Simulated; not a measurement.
Property card for K2S

K2S:
Space group Fm-3m (No. 225); a = b = c = 7.462 Å, α = β = γ = 90.00°

| atom | site | symmetry | x | y | z |
|---|---|---|---|---|---|
| K | 8c | -43m | 0.2500 | 0.2500 | 0.2500 |
| S | 4a | m-3m | 0.0000 | 0.0000 | 0.0000 |
(The calculation used a cell of 3 atoms; values per cell refer to that cell.)

Space group Fm-3m (No. 225), anti-fluorite; conventional cell a = 7.4621 Å, b = 7.4621 Å, c = 7.4621 Å, α = 90.00°, β = 90.00°, γ = 90.00°.

Method: plane-wave PAW PBE. Structure relaxed to zero pressure with the same functional. Other levels are named where they apply.

### Cell and energy

- Volume per atom: 34.63 Å³
- Density: 1.76 g/cm³
- Formation energy from the elements (no fitted shifts): -1.08 eV/atom

### Electronic structure

- Band gap: 2.32 eV (indirect)
- Valence-band maximum: at X
- Conduction-band minimum: at Γ
- Smallest direct gap on the standard path: 2.50 eV
- Electron effective mass: 0.36 mₑ (isotropic)
- HSE06 gap on the PBE cell: 3.24 eV

### Mechanics

- Bulk modulus (Birch–Murnaghan fit) = 183 kbar
- Pressure derivative B′ = 4.4
- Elastic constants (relaxed ions, GPa) = C11 = 34.2, C12 = 10.4, C44 = 8.4
- Mechanical stability = stable (all eigenvalues of C positive)
- Hill bulk and shear moduli = 18.3 and 9.7 GPa
- Young's modulus = 24.7 GPa
- Poisson's ratio = 0.27
- Debye temperature from the elastic constants = 238 K

### Dielectric response

Electronic dielectric constant ε∞ (DFPT): 3.10
Static dielectric constant ε0 (ions relaxed, cell fixed): 6.39
Born charges (a third of the trace): K +0.98, S -1.95 e

### Phonons

* **Highest zone-centre frequency (without LO–TO term)**: 156 cm⁻¹
* **Zone-centre stability**: no imaginary mode at Γ
* **Dynamical stability on the path**: stable (no imaginary branch)
* **Zero-point energy**: 22.4 meV/atom
* **Vibrational entropy at 300 K**: 40.6 J/(K·mol of atoms)

### Charges

- Bader charges: K +0.76, S -1.52 e

Measured values beside these (the calculation is for a static lattice, so differences also hold thermal and zero-point effects unless the basis says static lattice):

| quantity | measured | PBE | basis and source |
|---|---|---|---|
| a (Å) | 7.391 | 7.462 | temperature not stated; as given in Syrotyuk, Shved, Condensed Matter Physics (2015), arXiv:1510.06546 |
| ΔH_f (eV/atom) | -1.31 | -1.08 | room temperature; 298 K; as given in Yubo Zhang, Daniil A. Kitchaev, Julia Yang et al., npj Computational Materials (2018), doi:10.1038/s41524-018-0065-z |

The PBE relaxation kept the symmetry of its start. The references are the lowest solids computed at this level, not always the standard phases.

Potentials: the later of the program's two PAW sets.
